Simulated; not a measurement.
**Si2P (quartet): wave-function methods side by side, cc-pVDZ**

How much of the correlation energy of Si2P (quartet) does each wave-function method recover here?

Computed with an electronic-structure code, Gaussian basis. Level: cc-pVDZ, core rule «outside noble gas», up to 15 orbitals frozen.

To be run: UHF; CCSD(T) on ROHF; CCSD(T) on UHF; BCCD(T) on ROHF; CISD as a restricted active space (open shells left free, so some higher excitations enter); CCSDT(Q) on ROHF; CCSDT(Q) on UHF.

31 further runs of the same task are left out: 8 for a known fault of the program, 9 that didn't finish, 14 set aside as unsound or not needed. Runs told in other sessions of the task aren't counted.

## (1) The geometry

The geometry is a PBE0/def2-TZVP stationary point (not a proven minimum) of the parent state, kept for this charge and spin.

3 atoms, charge 0, spin multiplicity 4.

Atoms are counted from 1 here; the program's logs count them from 0.

Bond lengths: Si1–P2 2.098 Å, P2–Si3 2.098 Å. Angles: Si1–P2–Si3 117.5°.

Coordinates:

| atom | x (Å) | y (Å) | z (Å) |
| --- | --- | --- | --- |
| Si1 | 0.0000 | -0.3866 | 1.7940 |
| P2 | 0.0000 | 0.7011 | 0.0000 |
| Si3 | 0.0000 | -0.3866 | -1.7940 |

In the tables R marks a restricted open-shell determinant and U an unrestricted one; energies count from the table's Hartree-Fock row.

## (2) UHF

in.yaml

```yaml
crystal:
  periodic: [false, false, false]
  atoms:
    - {symbol: Si, position_ang: [0.000000, -0.386578, 1.794001]}
    - {symbol: P, position_ang: [0.000000, 0.701061, 0.000000]}
    - {symbol: Si, position_ang: [0.000000, -0.386578, -1.794001]}
basis:
  gaussian: {orbitals: cc-pVDZ}
magnetization: {spin_polarized: true, initial_magnetization: 3}
hamiltonian: {xc: hf}
output: {orbitals: {seedname: orbitals}}
```

Launch:

```bash
> dft run in.yaml --threads 1 --pin off --events-out ev --progress --plain --max-ram 2393MiB
```

The log of the run (excerpt; [...] marks lines left out):

```text
Functional definition: HF
  name "HF"
  cite "Fock, Z. Phys. 61, 126 (1930) doi:10.1007/BF01340294"
  parent pbe
[...]
562 factors; integrals over basis functions are off by at most 9.1e-4 eV
[...]
mean field -24992.70146892 eV, -918.4648383213 hartree, gradient 9.1e-6 eV, S^2 4.078905; 14 other end points of the search recorded, 0 dependent functions left out
reference -24992.70146892 eV, -918.4648383213 hartree; 23, 20 occupied and 31, 34 virtual orbitals, 562 factors
Total energy: -24992.70146892 eV, -918.4648383213 hartree
```

Wall time 4 s (1 thread of AMD EPYC 9R45, shared host).

From the report: ⟨S²⟩ of the determinant 4.079 (pure quartet: 3.75).

## (3) CCSD(T) on ROHF

in.yaml, as its differences from that of step 2:

```diff
@@ -8,4 +8,3 @@
   gaussian: {orbitals: cc-pVDZ}
-magnetization: {spin_polarized: true, initial_magnetization: 3}
-hamiltonian: {xc: hf}
-output: {orbitals: {seedname: orbitals}}
+magnetization: {spin_polarized: false, initial_magnetization: 3}
+correlation: {method: ccsd_t, electrons: outside_noble_gas}
```

The command is unchanged.

The log of the run (excerpt; [...] marks lines left out):

```text
Functional definition: HF
  name "HF"
  cite "Fock, Z. Phys. 61, 126 (1930) doi:10.1007/BF01340294"
  parent pbe
[...]
562 factors; integrals over basis functions are off by at most 9.1e-4 eV
[...]
mean field -24992.32521788 eV, -918.4510113506 hartree, gradient 3.8e-6 eV, S^2 3.750000; 43 other end points of the search recorded, 0 dependent functions left out
[...]
determinant -24992.32521788 eV, -918.4510113506 hartree, with singles and doubles -24999.82807629 eV, -918.7267363114 hartree
determinant -24992.10878876 eV, -918.4430577272 hartree, with singles and doubles -24999.49462962 eV, -918.7144823724 hartree
determinant -24992.07035454 eV, -918.4416452956 hartree, with singles and doubles -24999.45724059 eV, -918.7131083511 hartree
determinant -24992.03648915 eV, -918.4404007655 hartree, with singles and doubles -24999.44193347 eV, -918.7125458248 hartree
[...]
determinant -24991.18627815 eV, -918.4091560876 hartree, with singles and doubles -24999.29926876 eV, -918.7073029932 hartree
determinant -24991.11235051 eV, -918.4064392967 hartree, with singles and doubles -24999.34722377 eV, -918.7090653074 hartree
determinant -24990.83167267 eV, -918.3961245765 hartree, with singles and doubles -24999.43378760 eV, -918.7122464694 hartree
determinant -24990.66601093 eV, -918.3900366199 hartree, with singles and doubles -24999.49202364 eV, -918.7143866046 hartree
[...]
15 core orbitals not correlated: weight in the atoms' cores, before any rotation towards them, 1.000 or more for the frozen orbitals, at most 0.000 for the correlated occupied ones
reference -24992.32521788 eV, -918.4510113506 hartree; 8, 5 occupied and 31, 34 virtual orbitals, 562 factors
second order -6.43971502 eV of doubles, -0.05049324 eV of singles
cycle   1  -7.51863917 eV  change    4.9e-6 eV  update   5.9e-6
perturbative correction -0.45529061 eV, -0.0167316212 hartree
Total energy: -25000.29914766 eV, -918.7440478649 hartree
```

Wall time 36 s (1 thread of AMD EPYC 9R45, shared host).

From the report: correlation -7.9739 eV; T1 0.063; largest double amplitude 0.11.

## (4) CCSD(T) on UHF

in.yaml, as its differences from that of step 3:

```diff
@@ -8,3 +8,3 @@
   gaussian: {orbitals: cc-pVDZ}
-magnetization: {spin_polarized: false, initial_magnetization: 3}
+magnetization: {spin_polarized: true, initial_magnetization: 3}
 correlation: {method: ccsd_t, electrons: outside_noble_gas}
```

Launched as before.

The log of the run (excerpt; [...] marks lines left out):

```text
Functional definition: HF
  name "HF"
  cite "Fock, Z. Phys. 61, 126 (1930) doi:10.1007/BF01340294"
  parent pbe
[...]
562 factors; integrals over basis functions are off by at most 9.1e-4 eV
[...]
mean field -24992.70146892 eV, -918.4648383213 hartree, gradient 3.6e-6 eV, S^2 4.078908; 47 other end points of the search recorded, 0 dependent functions left out
determinant -24992.70146892 eV, -918.4648383213 hartree, with singles and doubles -24999.87010396 eV, -918.7282807998 hartree
determinant -24992.43827216 eV, -918.4551660187 hartree, with singles and doubles -24999.48631568 eV, -918.7141768409 hartree
determinant -24992.32705076 eV, -918.4510787075 hartree, with singles and doubles -24999.46362563 eV, -918.7133429969 hartree
determinant -24992.31105913 eV, -918.4504910263 hartree, with singles and doubles -24999.44855908 eV, -918.7127893115 hartree
[...]
determinant -24991.85755243 eV, -918.4338249622 hartree, with singles and doubles -24999.32911333 eV, -918.7083997612 hartree
determinant -24991.73424931 eV, -918.4292936563 hartree, with singles and doubles -24999.56990449 eV, -918.7172486728 hartree
determinant -24991.66159823 eV, -918.4266237782 hartree, with singles and doubles -24999.38747302 eV, -918.7105444399 hartree
determinant -24991.42985132 eV, -918.4181072365 hartree, with singles and doubles -24999.48903862 eV, -918.7142769071 hartree
15 core orbitals not correlated: weight in the atoms' cores, before any rotation towards them, 1.000 or more for the frozen orbitals, at most 0.000 for the correlated occupied ones
reference -24992.70146892 eV, -918.4648383213 hartree; 8, 5 occupied and 31, 34 virtual orbitals, 562 factors
second order -5.92610346 eV of doubles, -0.00000000 eV of singles
cycle   1  -7.17826905 eV  change   -6.8e-7 eV  update   6.5e-6
perturbative correction -0.41270722 eV, -0.0151667106 hartree
Total energy: -25000.29244519 eV, -918.7438015538 hartree
```

It took 49 s on 1 thread of AMD EPYC 9R45, shared host.

From the report: ⟨S²⟩ of the determinant 4.079 (pure quartet: 3.75); correlation -7.5910 eV; T1 0.058; largest double amplitude 0.10.

## (5) BCCD(T) on ROHF

in.yaml, as its differences from that of step 4:

```diff
@@ -8,3 +8,3 @@
   gaussian: {orbitals: cc-pVDZ}
-magnetization: {spin_polarized: true, initial_magnetization: 3}
-correlation: {method: ccsd_t, electrons: outside_noble_gas}
+magnetization: {spin_polarized: false, initial_magnetization: 3}
+correlation: {method: bccd_t, electrons: outside_noble_gas}
```

Launched as before.

The log of the run (excerpt; [...] marks lines left out):

```text
Functional definition: HF
  name "HF"
  cite "Fock, Z. Phys. 61, 126 (1930) doi:10.1007/BF01340294"
  parent pbe
[...]
562 factors; integrals over basis functions are off by at most 9.1e-4 eV
[...]
mean field -24992.32521788 eV, -918.4510113506 hartree, gradient 3.8e-6 eV, S^2 3.750000; 43 other end points of the search recorded, 0 dependent functions left out
[...]
determinant -24992.32521788 eV, -918.4510113506 hartree, with singles and doubles -24999.82807629 eV, -918.7267363114 hartree
determinant -24992.10878876 eV, -918.4430577272 hartree, with singles and doubles -24999.49462962 eV, -918.7144823724 hartree
determinant -24992.07035454 eV, -918.4416452956 hartree, with singles and doubles -24999.45724059 eV, -918.7131083511 hartree
determinant -24992.03648915 eV, -918.4404007655 hartree, with singles and doubles -24999.44193347 eV, -918.7125458248 hartree
[...]
determinant -24991.11235051 eV, -918.4064392967 hartree, with singles and doubles -24999.34722377 eV, -918.7090653074 hartree
determinant -24990.83167267 eV, -918.3961245765 hartree, with singles and doubles -24999.43378760 eV, -918.7122464694 hartree
determinant -24990.66601093 eV, -918.3900366199 hartree, with singles and doubles -24999.49202364 eV, -918.7143866046 hartree
[...]
15 core orbitals not correlated: weight in the atoms' cores, before any rotation towards them, 1.000 or more for the frozen orbitals, at most 0.000 for the correlated occupied ones
reference -24992.32521788 eV, -918.4510113506 hartree; 8, 5 occupied and 31, 34 virtual orbitals, 562 factors
second order -6.43971502 eV of doubles, -0.05049324 eV of singles
cycle   1  -7.50774129 eV  change    1.1e-2 eV  update   3.8e-2
[...]
cycle  18  -7.51840321 eV  change   -1.7e-6 eV  update   1.0e-5
perturbative correction -0.46622753 eV, -0.0171335456 hartree
Total energy: -25000.30984862 eV, -918.7444411181 hartree
```

Run time: 36 s. Hardware: 1 thread of AMD EPYC 9R45, shared host.

From the report: correlation -7.9846 eV; largest double amplitude 0.09.

## (6) CISD as a restricted active space (open shells left free, so some higher excitations enter)

in.yaml, as its differences from that of step 5:

```diff
@@ -9,2 +9,2 @@
 magnetization: {spin_polarized: false, initial_magnetization: 3}
-correlation: {method: bccd_t, electrons: outside_noble_gas}
+correlation: {active_space: {ras: {orbitals: [5, 3, 31], electrons: 13, max_holes: 2, max_particles: 2}, fixed_orbitals: true}}
```

The command is unchanged.

The log of the run (excerpt; [...] marks lines left out):

```text
Functional definition: HF
  name "HF"
  cite "Fock, Z. Phys. 61, 126 (1930) doi:10.1007/BF01340294"
  parent pbe
[...]
562 factors; integrals over basis functions are off by at most 9.1e-4 eV
[...]
mean field -24992.32521788 eV, -918.4510113506 hartree, gradient 3.8e-6 eV, S^2 3.750000; 28 other end points of the search recorded, 0 dependent functions left out
reference -24992.32521788 eV, -918.4510113506 hartree; 23, 20 occupied and 31, 34 virtual orbitals, 562 factors
state -24998.90070102 eV, -918.6926558989 hartree
Total energy: -24998.90070102 eV, -918.6926558989 hartree
```

It took 19 s on 1 thread of AMD EPYC 9R45, shared host.

From the report: 160,212 determinants.

## (7) CCSDT(Q) on ROHF

in.yaml, as its differences from that of step 6:

```diff
@@ -9,2 +9,2 @@
 magnetization: {spin_polarized: false, initial_magnetization: 3}
-correlation: {active_space: {ras: {orbitals: [5, 3, 31], electrons: 13, max_holes: 2, max_particles: 2}, fixed_orbitals: true}}
+correlation: {method: ccsdt_q, electrons: outside_noble_gas}
```

Same command.

The log of the run (excerpt; [...] marks lines left out):

```text
Functional definition: HF
  name "HF"
  cite "Fock, Z. Phys. 61, 126 (1930) doi:10.1007/BF01340294"
  parent pbe
[...]
1044 factors; integrals over basis functions are off by at most 1.0e-7 eV
[...]
mean field -24992.32530813 eV, -918.4510146672 hartree, gradient 1.7e-6 eV, S^2 3.750000; 43 other end points of the search recorded, 0 dependent functions left out
[...]
determinant -24992.32530813 eV, -918.4510146672 hartree, with singles and doubles -24999.82816516 eV, -918.7267395773 hartree
determinant -24992.10887470 eV, -918.4430608853 hartree, with singles and doubles -24999.49473272 eV, -918.7144861612 hartree
determinant -24992.07043582 eV, -918.4416482824 hartree, with singles and doubles -24999.45734041 eV, -918.7131120193 hartree
determinant -24992.03658507 eV, -918.4404042907 hartree, with singles and doubles -24999.44204395 eV, -918.7125498846 hartree
[...]
determinant -24991.11246833 eV, -918.4064436268 hartree, with singles and doubles -24999.34733154 eV, -918.7090692679 hartree
determinant -24990.83176497 eV, -918.3961279685 hartree, with singles and doubles -24999.43387452 eV, -918.7122496638 hartree
determinant -24990.66612950 eV, -918.3900409772 hartree, with singles and doubles -24999.49212118 eV, -918.7143901889 hartree
[...]
15 core orbitals not correlated: weight in the atoms' cores, before any rotation towards them, 1.000 or more for the frozen orbitals, at most 0.000 for the correlated occupied ones
reference -24992.32530813 eV, -918.4510146672 hartree; 8, 5 occupied and 31, 34 virtual orbitals, 1044 factors
second order -6.43972752 eV of doubles, -0.05049424 eV of singles
cycle   1  -6.95128187 eV  change   -4.6e-1 eV  update   1.4e-1
[...]
cycle  47  -8.04099450 eV  change   -6.5e-7 eV  update   8.0e-7
perturbative correction -0.05181500 eV, -0.0019041660 hartree
Total energy: -25000.41811763 eV, -918.7484199309 hartree
```

Wall time 92 s (1 thread of AMD EPYC 9R45, shared host); peak memory 0.65 GiB.

From the report: correlation -8.0928 eV; T1 0.074; largest double amplitude 0.14.

## (8) CCSDT(Q) on UHF

in.yaml, as its differences from that of step 7:

```diff
@@ -8,3 +8,3 @@
   gaussian: {orbitals: cc-pVDZ}
-magnetization: {spin_polarized: false, initial_magnetization: 3}
+magnetization: {spin_polarized: true, initial_magnetization: 3}
 correlation: {method: ccsdt_q, electrons: outside_noble_gas}
```

Launched as before.

The log of the run (excerpt; [...] marks lines left out):

```text
Functional definition: HF
  name "HF"
  cite "Fock, Z. Phys. 61, 126 (1930) doi:10.1007/BF01340294"
  parent pbe
[...]
1044 factors; integrals over basis functions are off by at most 1.0e-7 eV
[...]
mean field -24992.70156506 eV, -918.4648418546 hartree, gradient 3.6e-6 eV, S^2 4.078917; 46 other end points of the search recorded, 0 dependent functions left out
determinant -24992.70156506 eV, -918.4648418546 hartree, with singles and doubles -24999.87019176 eV, -918.7282840267 hartree
determinant -24992.43836472 eV, -918.4551694202 hartree, with singles and doubles -24999.48641896 eV, -918.7141806361 hartree
determinant -24992.32713534 eV, -918.4510818161 hartree, with singles and doubles -24999.46372572 eV, -918.7133466752 hartree
determinant -24992.31115622 eV, -918.4504945942 hartree, with singles and doubles -24999.44866879 eV, -918.7127933431 hartree
[...]
determinant -24991.73436791 eV, -918.4292980148 hartree, with singles and doubles -24999.57000290 eV, -918.7172522895 hartree
determinant -24991.66171588 eV, -918.4266281018 hartree, with singles and doubles -24999.38758113 eV, -918.7105484131 hartree
determinant -24991.42994660 eV, -918.4181107380 hartree, with singles and doubles -24999.48912519 eV, -918.7142800884 hartree
15 core orbitals not correlated: weight in the atoms' cores, before any rotation towards them, 1.000 or more for the frozen orbitals, at most 0.000 for the correlated occupied ones
reference -24992.70156506 eV, -918.4648418546 hartree; 8, 5 occupied and 31, 34 virtual orbitals, 1044 factors
second order -5.92610279 eV of doubles, -0.00000000 eV of singles
cycle   1  -6.55311429 eV  change   -6.3e-1 eV  update   1.3e-1
[...]
cycle  47  -7.67345365 eV  change    2.7e-7 eV  update   1.5e-6
perturbative correction -0.05482488 eV, -0.0020147771 hartree
Total energy: -25000.42984360 eV, -918.7488508522 hartree
```

Wall time 1.9 min (1 thread of AMD EPYC 9R45, shared host); peak memory 0.51 GiB.

From the report: ⟨S²⟩ of the determinant 4.079 (pure quartet: 3.75); correlation -7.7283 eV; T1 0.070; largest double amplitude 0.13.

## (9) All levels against the top one

No level here is safe as a reference; RCCSDT(Q) serves as a yardstick only. Rows without a time are mean-field rows or come out of runs for another level: lower rungs of the coupled-cluster runs, or the Hartree-Fock search.

| method | energy from the lowest ROHF (meV) | from RCCSDT(Q) (meV) | time |
| --- | --- | --- | --- |
| ROHF | 0.0 | +8092.9 |  |
| UHF | -376.3 | +7716.6 |  |
| RMP2 | -6490.2 | +1602.7 |  |
| UMP2 | -6302.4 | +1790.5 |  |
| CISD | -6575.5 | +1517.4 | 19 s |
| RCCSD | -7518.6 | +574.3 |  |
| UCCSD | -7554.5 | +538.4 |  |
| RCCSD(T) | -7973.9 | +119.0 | 36 s |
| UCCSD(T) | -7967.2 | +125.7 | 49 s |
| BCCD(T) | -7984.6 | +108.3 | 36 s |
| RCCSDT | -8041.1 | +51.8 |  |
| UCCSDT | -8049.8 | +43.1 |  |
| RCCSDT(Q) | -8092.9 | 0 | 92 s |
| UCCSDT(Q) | -8104.6 | -11.7 | 1.9 min |

Among the levels timed on like hardware and quicker than the yardstick, those that no quicker one beats, quickest first: CISD (19 s, +1517.4 meV); RCCSD(T) (36 s, +119.0 meV); BCCD(T) (36 s, +108.3 meV).

## (10) What came out

```
                     quantity        value
RCCSDT(Q) from the ROHF energy   -8.0929 eV
          RMP2 from RCCSDT(Q)  +1602.7 meV
          UMP2 from RCCSDT(Q)  +1790.5 meV
         RCCSD from RCCSDT(Q)   +574.3 meV
      RCCSD(T) from RCCSDT(Q)   +119.0 meV
      UCCSD(T) from RCCSDT(Q)   +125.7 meV
     UCCSDT(Q) from RCCSDT(Q)    -11.7 meV
                T1 diagnostic        0.063
```

RCCSD(T) lands +119.0 meV from the yardstick (1.5 % of the correlation energy). Warnings: spin contamination; large T1 diagnostic.

With open shells the CI space here admits some higher excitations, so it is larger than plain CISD.
